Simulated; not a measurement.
# Al2+ (quartet): inputs that go wrong

3 inputs are run for Al2+ (quartet) as typed; the log has to tell whether the result can be used and what must change.

Program: an electronic-structure code, Gaussian basis. Level of theory: the settings change from run to run. These are calculated values, not measurements.

15 further runs of the same task are left out: 3 that didn't finish, 12 set aside as unsound or not needed.

## Step 1: The system

The geometry is a PBE0/def2-TZVP stationary point (not a proven minimum) of the parent state, kept for this charge and spin.

2 atoms, charge 1, spin multiplicity 4.

Atoms are counted from 1 here; the program's logs count them from 0.

Bond lengths: Al1–Al2 2.479 Å.

Geometry (Å):

```xyz
2
charge 1, multiplicity 4
Al    0.0000    0.0000    0.0000
Al    0.0000    0.0000    2.4788
```

## Step 2: Attempt 1

The input, in.yaml:

```yaml
crystal:
  periodic: [false, false, false]
  atoms:
    - {symbol: Al, position_ang: [0.000000, 0.000000, 0.000000]}
    - {symbol: Al, position_ang: [0.000000, 0.000000, 2.478843]}
basis:
  gaussian: {orbitals: 6-31G}
total_charge: 1
magnetization: {spin_polarized: false, initial_magnetization: 3}
correlation: {method: fic_mrcisd_q, electrons: valence, active_space: {window: {electrons: 5, orbitals: 5}, states: [{multiplicity: 4, irrep: 12, weights: [1]}]}}
```

Command:

```console
> dft run in.yaml --threads 1 --pin off --events-out ev --progress --plain --max-ram 2393MiB
```

The log of the run:

```text
Functional definition: HF
  name "HF"
  cite "Fock, Z. Phys. 61, 126 (1930) doi:10.1007/BF01340294"
  parent pbe
  exchange = exact_x
  correlation = 0
489 factors; integrals over basis functions are off by at most 1.1e-7 eV
mean field evaluation 1: about -13154.5772 eV, gradient 2.8e0 eV
mean field evaluation 2: about -13154.5982 eV, gradient 2.9e0 eV
mean field evaluation 4: about -13154.7500 eV, gradient 8.4e-2 eV
mean field evaluation 8: about -13154.7511 eV, gradient 1.8e-6 eV
mean field evaluation 16: about -13154.7525 eV, gradient 4.4e-1 eV
mean field evaluation 32: about -13154.7589 eV, gradient 3.4e-2 eV
mean field evaluation 64: about -13155.7444 eV, gradient 2.7e-4 eV
mean field evaluation 96: about -13155.7222 eV, gradient 9.8e-2 eV
mean field -13155.74437569 eV, -483.4646885229 hartree, gradient 1.3e-6 eV, S^2 3.750000; 13 other end points of the search recorded, 0 dependent functions left out
reference -13155.74437569 eV, -483.4646885229 hartree; 14, 11 occupied and 12, 15 virtual orbitals, 489 factors
Error: the irrep 12 is not accepted for these orbitals, which take Ag, B3u, B2u, B1g, B1u, B2g, B3g, Au, or 1 to 8
```

Run time: 0.36 s. Hardware: 1 thread of Arm Neoverse V2, shared host.

What is wrong: The run stopped with an error. The symmetry label isn't in the molecule's group. Cure: name an irrep that the log lists.

## Step 3: Attempt 2

The input, in.yaml:

```yaml
crystal:
  periodic: [false, false, false]
  atoms:
    - {symbol: Al, position_ang: [0.000000, 0.000000, 0.000000]}
    - {symbol: Al, position_ang: [0.000000, 0.000000, 2.478843]}
basis:
  gaussian: {orbitals: def2-SVPD}
total_charge: 1
magnetization: {spin_polarized: false, initial_magnetization: 3}
correlation: {active_space: {window: {electrons: 9, orbitals: 2}}}
```

The command is unchanged.

The log of the run:

```text
Functional definition: HF
  name "HF"
  cite "Fock, Z. Phys. 61, 126 (1930) doi:10.1007/BF01340294"
  parent pbe
  exchange = exact_x
  correlation = 0
424 factors; integrals over basis functions are off by at most 9.7e-4 eV
mean field evaluation 1: about -13151.3227 eV, gradient 4.0e0 eV
mean field evaluation 2: about -13151.3684 eV, gradient 4.0e0 eV
mean field evaluation 4: about -13151.4925 eV, gradient 4.2e-1 eV
mean field evaluation 8: about -13151.4954 eV, gradient 4.0e-3 eV
mean field evaluation 16: about -13151.5819 eV, gradient 6.6e-1 eV
mean field evaluation 32: about -13152.4780 eV, gradient 1.4e-4 eV
mean field evaluation 64: about -13152.4780 eV, gradient 6.9e-3 eV
mean field evaluation 96: about -13151.6992 eV, gradient 3.8e0 eV
mean field -13152.47798220 eV, -483.3446507760 hartree, gradient 2.8e-6 eV, S^2 3.750000; 12 other end points of the search recorded, 0 dependent functions left out
reference -13152.47798220 eV, -483.3446507760 hartree; 14, 11 occupied and 34, 37 virtual orbitals, 424 factors
Error: 9 electrons in 2 orbitals form no window around the highest filled level of the reference
```

It took 0.6 s on 1 thread of Arm Neoverse V2, shared host.

Diagnosis: The run stopped with an error. The active window can't be built from these electrons and orbitals. Fix: choose counts that fit the spin, the electrons and the basis.

## Step 4: Attempt 3

The input, in.yaml:

```yaml
crystal:
  periodic: [false, false, false]
  atoms:
    - {symbol: Al, position_ang: [0.000000, 0.000000, 0.000000]}
    - {symbol: Al, position_ang: [0.000000, 0.000000, 2.478843]}
basis:
  gaussian: {orbitals: 6-31G, fitting: {mean_field: def2-universal-jkfit}}
total_charge: 1
magnetization: {spin_polarized: false, initial_magnetization: 3}
hamiltonian: {xc: pbe}
correlation: {active_space: {window: {electrons: 5, orbitals: 5}}}
```

Launched as before.

The log of the run:

```text
Error: invalid value for `correlation.active_space`: it starts from restricted Hartree–Fock orbitals; set hamiltonian.xc: hf without magnetization.spin_polarized
```

It took 0.03 s on 1 thread of Arm Neoverse V2, shared host.

Diagnosis: The run was refused. An active space is asked on a functional's orbitals. Cure: start from Hartree-Fock.

## Step 5: How the runs ended

```csv
attempt,level,ended,cause,time
1,"MRCISD+Q(5,5)/6-31G",stopped by an error,the symmetry label isn't in the molecule's group,0.36 s
2,"CASSCF(9,2)/def2-SVPD",stopped by an error,the active window can't be built from these electrons and orbitals,0.6 s
3,"CASSCF(5,5)/6-31G",refused,an active space is asked on a functional's orbitals,0.03 s
```

2 stopped by an error, 1 refused.
